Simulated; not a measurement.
# BH3S (triplet): PBE, BLYP, r2SCAN over a scan of the distance B1–H4 along a hydrogen transfer, cc-pVDZ, part 2 of 3

Gaussian basis; cc-pVDZ, all electrons in the functionals. The steps go on from the part before.

## 13. BLYP, 1.251 Å

in.yaml reads:

```yaml
crystal:
  periodic: [false, false, false]
  atoms:
    - {symbol: B, position_ang: [-2.080257, 0.000000, 0.000000]}
    - {symbol: H, position_ang: [-2.676990, 1.033571, 0.000000]}
    - {symbol: H, position_ang: [-2.676991, -1.033571, 0.000000]}
    - {symbol: H, position_ang: [-0.829257, 0.000000, 0.000000]}
    - {symbol: S, position_ang: [0.895743, 0.000000, 0.000000]}
basis:
  gaussian: {orbitals: cc-pVDZ}
magnetization: {spin_polarized: true, initial_magnetization: 2}
hamiltonian: {xc: {name: BLYP}}
```

Started as:

```
$ dft run in.yaml --threads 1 --pin off --events-out ev --progress --plain --max-ram 2393MiB
```

Standard output, cut to the lines that bear on the results:

```text
Functional definition: BLYP
  name "BLYP"
  cite "Becke, Phys. Rev. A 38, 3098 (1988) doi:10.1103/PhysRevA.38.3098"
  cite "Lee, Yang & Parr, Phys. Rev. B 37, 785 (1988) doi:10.1103/PhysRevB.37.785"
[...]
579 factors; their error is unknown
[...]
mean field -11555.95691245 eV, -424.6735836236 hartree, gradient 1.4e-6 eV, S^2 2.003466; 7 other end points of the search recorded, 0 dependent functions left out
reference -11555.95719564 eV, -424.6735940306 hartree; 13, 11 occupied and 34, 36 virtual orbitals, 579 factors
Total energy: -11555.95719564 eV, -424.6735940306 hartree
```

Run time: 3.5 s. Hardware: 1 thread of Intel Xeon Platinum 8488C, shared host.

From the report: ⟨S²⟩ of the determinant 2.003 (pure triplet: 2.00).

From 1.194 Å: +0.003 eV.

## 14. BLYP, 1.308 Å

in.yaml reads:

```yaml
crystal:
  periodic: [false, false, false]
  atoms:
    - {symbol: B, position_ang: [-2.081509, 0.000000, 0.000000]}
    - {symbol: H, position_ang: [-2.678242, 1.033571, 0.000000]}
    - {symbol: H, position_ang: [-2.678242, -1.033571, 0.000000]}
    - {symbol: H, position_ang: [-0.773509, 0.000000, 0.000000]}
    - {symbol: S, position_ang: [0.894491, 0.000000, 0.000000]}
basis:
  gaussian: {orbitals: cc-pVDZ}
magnetization: {spin_polarized: true, initial_magnetization: 2}
hamiltonian: {xc: {name: BLYP}}
```

The command is unchanged.

Standard output, cut to the lines that bear on the results:

```text
Functional definition: BLYP
  name "BLYP"
  cite "Becke, Phys. Rev. A 38, 3098 (1988) doi:10.1103/PhysRevA.38.3098"
  cite "Lee, Yang & Parr, Phys. Rev. B 37, 785 (1988) doi:10.1103/PhysRevB.37.785"
[...]
579 factors; their error is unknown
[...]
mean field -11555.90549305 eV, -424.6716939955 hartree, gradient 1.9e-6 eV, S^2 2.003607; 8 other end points of the search recorded, 0 dependent functions left out
reference -11555.90577648 eV, -424.6717044115 hartree; 13, 11 occupied and 34, 36 virtual orbitals, 579 factors
Total energy: -11555.90577648 eV, -424.6717044115 hartree
```

It took 4 s on 1 thread of Intel Xeon Platinum 8488C, shared host.

From the report: ⟨S²⟩ of the determinant 2.004 (pure triplet: 2.00).

From 1.194 Å: +0.055 eV.

## 15. BLYP, 1.366 Å

in.yaml reads:

```yaml
crystal:
  periodic: [false, false, false]
  atoms:
    - {symbol: B, position_ang: [-2.082783, 0.000000, 0.000000]}
    - {symbol: H, position_ang: [-2.679516, 1.033571, 0.000000]}
    - {symbol: H, position_ang: [-2.679516, -1.033571, 0.000000]}
    - {symbol: H, position_ang: [-0.716783, 0.000000, 0.000000]}
    - {symbol: S, position_ang: [0.893217, 0.000000, 0.000000]}
basis:
  gaussian: {orbitals: cc-pVDZ}
magnetization: {spin_polarized: true, initial_magnetization: 2}
hamiltonian: {xc: {name: BLYP}}
```

Same command.

Standard output, cut to the lines that bear on the results:

```text
Functional definition: BLYP
  name "BLYP"
  cite "Becke, Phys. Rev. A 38, 3098 (1988) doi:10.1103/PhysRevA.38.3098"
  cite "Lee, Yang & Parr, Phys. Rev. B 37, 785 (1988) doi:10.1103/PhysRevB.37.785"
[...]
579 factors; their error is unknown
[...]
mean field -11555.82219276 eV, -424.6686327663 hartree, gradient 4.9e-6 eV, S^2 2.003742; 12 other end points of the search recorded, 0 dependent functions left out
reference -11555.82247671 eV, -424.6686432014 hartree; 13, 11 occupied and 34, 36 virtual orbitals, 579 factors
Total energy: -11555.82247671 eV, -424.6686432014 hartree
```

It took 5.5 s on 1 thread of Intel Xeon Platinum 8488C, shared host.

From the report: ⟨S²⟩ of the determinant 2.004 (pure triplet: 2.00).

From 1.194 Å: +0.138 eV.

## 16. BLYP, 1.423 Å

in.yaml reads:

```yaml
crystal:
  periodic: [false, false, false]
  atoms:
    - {symbol: B, position_ang: [-2.084034, 0.000000, 0.000000]}
    - {symbol: H, position_ang: [-2.680768, 1.033571, 0.000000]}
    - {symbol: H, position_ang: [-2.680768, -1.033571, 0.000000]}
    - {symbol: H, position_ang: [-0.661034, 0.000000, 0.000000]}
    - {symbol: S, position_ang: [0.891966, 0.000000, 0.000000]}
basis:
  gaussian: {orbitals: cc-pVDZ}
magnetization: {spin_polarized: true, initial_magnetization: 2}
hamiltonian: {xc: {name: BLYP}}
```

The command is unchanged.

Standard output, cut to the lines that bear on the results:

```text
Functional definition: BLYP
  name "BLYP"
  cite "Becke, Phys. Rev. A 38, 3098 (1988) doi:10.1103/PhysRevA.38.3098"
  cite "Lee, Yang & Parr, Phys. Rev. B 37, 785 (1988) doi:10.1103/PhysRevB.37.785"
[...]
579 factors; their error is unknown
[...]
mean field -11555.72280034 eV, -424.6649801624 hartree, gradient 2.0e-6 eV, S^2 2.003845; 12 other end points of the search recorded, 0 dependent functions left out
reference -11555.72308504 eV, -424.6649906248 hartree; 13, 11 occupied and 34, 36 virtual orbitals, 579 factors
Total energy: -11555.72308504 eV, -424.6649906248 hartree
```

Run time: 5.5 s. Hardware: 1 thread of Intel Xeon Platinum 8488C, shared host.

From the report: ⟨S²⟩ of the determinant 2.004 (pure triplet: 2.00).

From 1.194 Å: +0.237 eV.

## 17. BLYP, 1.481 Å

in.yaml reads:

```yaml
crystal:
  periodic: [false, false, false]
  atoms:
    - {symbol: B, position_ang: [-2.085308, 0.000000, 0.000000]}
    - {symbol: H, position_ang: [-2.682041, 1.033571, 0.000000]}
    - {symbol: H, position_ang: [-2.682041, -1.033571, 0.000000]}
    - {symbol: H, position_ang: [-0.604308, 0.000000, 0.000000]}
    - {symbol: S, position_ang: [0.890692, 0.000000, 0.000000]}
basis:
  gaussian: {orbitals: cc-pVDZ}
magnetization: {spin_polarized: true, initial_magnetization: 2}
hamiltonian: {xc: {name: BLYP}}
```

Same command.

Standard output:

```text
Functional definition: BLYP
  name "BLYP"
  cite "Becke, Phys. Rev. A 38, 3098 (1988) doi:10.1103/PhysRevA.38.3098"
  cite "Lee, Yang & Parr, Phys. Rev. B 37, 785 (1988) doi:10.1103/PhysRevB.37.785"
  parameter beta = 0.0042
  parameter a = 0.04918
  parameter b = 0.132
  parameter c = 0.2533
  parameter d = 0.349
  exchange = b88_x(beta = beta)
  correlation = lyp_c(a = a, b = b, c = c, d = d)
579 factors; their error is unknown
mean field evaluation 1: about -11554.4235 eV, gradient 1.1e1 eV
mean field evaluation 2: about -11554.2273 eV, gradient 1.2e1 eV
mean field evaluation 4: about -11555.6362 eV, gradient 8.1e-1 eV
mean field evaluation 8: about -11555.6109 eV, gradient 1.0e-1 eV
mean field evaluation 16: about -11555.6110 eV, gradient 2.1e-5 eV
mean field evaluation 32: about -11553.0452 eV, gradient 9.7e0 eV
mean field evaluation 64: about -11554.0936 eV, gradient 1.4e0 eV
mean field -11555.61095886 eV, -424.6608700635 hartree, gradient 8.1e-6 eV, S^2 2.003887; 13 other end points of the search recorded, 0 dependent functions left out
reference -11555.61124446 eV, -424.6608805593 hartree; 13, 11 occupied and 34, 36 virtual orbitals, 579 factors
Total energy: -11555.61124446 eV, -424.6608805593 hartree
```

Wall time 4.4 s (1 thread of Intel Xeon Platinum 8488C, shared host).

From the report: ⟨S²⟩ of the determinant 2.004 (pure triplet: 2.00).

From 1.194 Å: +0.349 eV.

## 18. BLYP, 1.538 Å

in.yaml reads:

```yaml
crystal:
  periodic: [false, false, false]
  atoms:
    - {symbol: B, position_ang: [-2.086560, 0.000000, 0.000000]}
    - {symbol: H, position_ang: [-2.683293, 1.033571, 0.000000]}
    - {symbol: H, position_ang: [-2.683293, -1.033571, 0.000000]}
    - {symbol: H, position_ang: [-0.548560, 0.000000, 0.000000]}
    - {symbol: S, position_ang: [0.889440, 0.000000, 0.000000]}
basis:
  gaussian: {orbitals: cc-pVDZ}
magnetization: {spin_polarized: true, initial_magnetization: 2}
hamiltonian: {xc: {name: BLYP}}
```

The command is unchanged.

Standard output, cut to the lines that bear on the results:

```text
Functional definition: BLYP
  name "BLYP"
  cite "Becke, Phys. Rev. A 38, 3098 (1988) doi:10.1103/PhysRevA.38.3098"
  cite "Lee, Yang & Parr, Phys. Rev. B 37, 785 (1988) doi:10.1103/PhysRevB.37.785"
[...]
579 factors; their error is unknown
[...]
mean field -11555.49031824 eV, -424.6564366028 hartree, gradient 8.5e-6 eV, S^2 2.003841; 12 other end points of the search recorded, 0 dependent functions left out
reference -11555.49060481 eV, -424.6564471340 hartree; 13, 11 occupied and 34, 36 virtual orbitals, 579 factors
Total energy: -11555.49060481 eV, -424.6564471340 hartree
```

It took 4.6 s on 1 thread of Intel Xeon Platinum 8488C, shared host.

From the report: ⟨S²⟩ of the determinant 2.004 (pure triplet: 2.00).

From 1.194 Å: +0.470 eV.

## 19. BLYP, 1.596 Å

in.yaml reads:

```yaml
crystal:
  periodic: [false, false, false]
  atoms:
    - {symbol: B, position_ang: [-2.087833, 0.000000, 0.000000]}
    - {symbol: H, position_ang: [-2.684567, 1.033571, 0.000000]}
    - {symbol: H, position_ang: [-2.684567, -1.033571, 0.000000]}
    - {symbol: H, position_ang: [-0.491833, 0.000000, 0.000000]}
    - {symbol: S, position_ang: [0.888167, 0.000000, 0.000000]}
basis:
  gaussian: {orbitals: cc-pVDZ}
magnetization: {spin_polarized: true, initial_magnetization: 2}
hamiltonian: {xc: {name: BLYP}}
```

The command is unchanged.

Standard output, cut to the lines that bear on the results:

```text
Functional definition: BLYP
  name "BLYP"
  cite "Becke, Phys. Rev. A 38, 3098 (1988) doi:10.1103/PhysRevA.38.3098"
  cite "Lee, Yang & Parr, Phys. Rev. B 37, 785 (1988) doi:10.1103/PhysRevB.37.785"
[...]
579 factors; their error is unknown
[...]
mean field -11555.34785453 eV, -424.6512011577 hartree, gradient 2.0e-6 eV, S^2 2.003712; 12 other end points of the search recorded, 0 dependent functions left out
reference -11555.34814206 eV, -424.6512117244 hartree; 13, 11 occupied and 34, 36 virtual orbitals, 579 factors
Total energy: -11555.34814206 eV, -424.6512117244 hartree
```

It took 4.9 s on 1 thread of Intel Xeon Platinum 8488C, shared host.

From the report: ⟨S²⟩ of the determinant 2.004 (pure triplet: 2.00).

From 1.194 Å: +0.612 eV.

## 20. r2SCAN, 1.110 Å

in.yaml reads:

```yaml
crystal:
  periodic: [false, false, false]
  atoms:
    - {symbol: B, position_ang: [-2.077161, 0.000000, 0.000000]}
    - {symbol: H, position_ang: [-2.673894, 1.033571, 0.000000]}
    - {symbol: H, position_ang: [-2.673894, -1.033571, 0.000000]}
    - {symbol: H, position_ang: [-0.967161, 0.000000, 0.000000]}
    - {symbol: S, position_ang: [0.898839, 0.000000, 0.000000]}
basis:
  gaussian: {orbitals: cc-pVDZ}
magnetization: {spin_polarized: true, initial_magnetization: 2}
hamiltonian: {xc: {name: r2SCAN}}
```

The command is unchanged.

Standard output, cut to the lines that bear on the results:

```text
Functional definition: r2SCAN
  name "r2SCAN"
  cite "Furness, Kaplan, Ning, Perdew & Sun, J. Phys. Chem. Lett. 11, 8208 (2020) doi:10.1021/acs.jpclett.0c02405"
  cite "Furness, Kaplan, Ning, Perdew & Sun, J. Phys. Chem. Lett. 11, 9248 (2020) doi:10.1021/acs.jpclett.0c03077"
  parent r2scan
[...]
579 factors; their error is unknown
[...]
mean field -11555.04901698 eV, -424.6402190806 hartree, gradient 5.5e-6 eV, S^2 2.005671; 8 other end points of the search recorded, 0 dependent functions left out
reference -11555.04902596 eV, -424.6402194106 hartree; 13, 11 occupied and 34, 36 virtual orbitals, 579 factors
Total energy: -11555.04902596 eV, -424.6402194106 hartree
```

Wall time 7 s (1 thread of Intel Xeon Platinum 8488C, shared host).

From the report: ⟨S²⟩ of the determinant 2.006 (pure triplet: 2.00).

## 21. r2SCAN, 1.194 Å

in.yaml reads:

```yaml
crystal:
  periodic: [false, false, false]
  atoms:
    - {symbol: B, position_ang: [-2.078994, 0.000000, 0.000000]}
    - {symbol: H, position_ang: [-2.675727, 1.033571, 0.000000]}
    - {symbol: H, position_ang: [-2.675727, -1.033571, 0.000000]}
    - {symbol: H, position_ang: [-0.885528, 0.000000, 0.000000]}
    - {symbol: S, position_ang: [0.897006, 0.000000, 0.000000]}
basis:
  gaussian: {orbitals: cc-pVDZ}
magnetization: {spin_polarized: true, initial_magnetization: 2}
hamiltonian: {xc: {name: r2SCAN}}
```

Launched as before.

Standard output, cut to the lines that bear on the results:

```text
Functional definition: r2SCAN
  name "r2SCAN"
  cite "Furness, Kaplan, Ning, Perdew & Sun, J. Phys. Chem. Lett. 11, 8208 (2020) doi:10.1021/acs.jpclett.0c02405"
  cite "Furness, Kaplan, Ning, Perdew & Sun, J. Phys. Chem. Lett. 11, 9248 (2020) doi:10.1021/acs.jpclett.0c03077"
  parent r2scan
[...]
579 factors; their error is unknown
[...]
mean field -11555.18779562 eV, -424.6453191015 hartree, gradient 2.1e-6 eV, S^2 2.006310; 9 other end points of the search recorded, 0 dependent functions left out
reference -11555.18780460 eV, -424.6453194316 hartree; 13, 11 occupied and 34, 36 virtual orbitals, 579 factors
Total energy: -11555.18780460 eV, -424.6453194316 hartree
```

It took 8.5 s on 1 thread of Intel Xeon Platinum 8488C, shared host.

From the report: ⟨S²⟩ of the determinant 2.006 (pure triplet: 2.00).

## 22. r2SCAN, 1.251 Å

in.yaml reads:

```yaml
crystal:
  periodic: [false, false, false]
  atoms:
    - {symbol: B, position_ang: [-2.080257, 0.000000, 0.000000]}
    - {symbol: H, position_ang: [-2.676990, 1.033571, 0.000000]}
    - {symbol: H, position_ang: [-2.676991, -1.033571, 0.000000]}
    - {symbol: H, position_ang: [-0.829257, 0.000000, 0.000000]}
    - {symbol: S, position_ang: [0.895743, 0.000000, 0.000000]}
basis:
  gaussian: {orbitals: cc-pVDZ}
magnetization: {spin_polarized: true, initial_magnetization: 2}
hamiltonian: {xc: {name: r2SCAN}}
output: {forces: true}
```

Same command.

Standard output:

```text
Functional definition: r2SCAN
  name "r2SCAN"
  cite "Furness, Kaplan, Ning, Perdew & Sun, J. Phys. Chem. Lett. 11, 8208 (2020) doi:10.1021/acs.jpclett.0c02405"
  cite "Furness, Kaplan, Ning, Perdew & Sun, J. Phys. Chem. Lett. 11, 9248 (2020) doi:10.1021/acs.jpclett.0c03077"
  parent r2scan
  parameter k0 = 0.174
  parameter k1 = 0.065
  parameter a1 = 4.9479
  exchange = r2scan_x(k0 = k0, k1 = k1, a1 = a1)
  correlation = r2scan_c
579 factors; their error is unknown
mean field evaluation 1: about -11554.1984 eV, gradient 1.0e1 eV
mean field evaluation 2: about -11553.9696 eV, gradient 1.2e1 eV
mean field evaluation 4: about -11555.2182 eV, gradient 4.9e-1 eV
mean field evaluation 8: about -11555.1902 eV, gradient 1.1e-2 eV
mean field evaluation 16: about -11555.1902 eV, gradient 4.3e-5 eV
mean field evaluation 32: about -11555.1167 eV, gradient 1.9e-6 eV
mean field -11555.19015252 eV, -424.6454057158 hartree, gradient 5.2e-8 eV, S^2 2.006828; 4 other end points of the search recorded, 0 dependent functions left out
the calculation of the forces begins
reference -11555.19016151 eV, -424.6454060462 hartree; 13, 11 occupied and 34, 36 virtual orbitals, 579 factors
Total energy: -11555.19016151 eV, -424.6454060462 hartree
Atom 0 at    -2.080257     0.000000     0.000000 Å, force    -0.596582     0.000000     0.000000 eV/Å
Atom 1 at    -2.676990     1.033571     0.000000 Å, force     0.062702     0.329424    -0.000000 eV/Å
Atom 2 at    -2.676991    -1.033571     0.000000 Å, force     0.062702    -0.329424     0.000000 eV/Å
Atom 3 at    -0.829257     0.000000     0.000000 Å, force    -0.436253     0.000000     0.000000 eV/Å
Atom 4 at     0.895743     0.000000     0.000000 Å, force     0.907432    -0.000000    -0.000000 eV/Å
Dipole moment:    -0.313166     0.000000    -0.000000 e Å
```

It took 9 s on 1 thread of Intel Xeon Platinum 8488C, shared host.

From the report: ⟨S²⟩ of the determinant 2.007 (pure triplet: 2.00).

From 1.194 Å: -0.002 eV.

(Continued in part 3 of 3.)
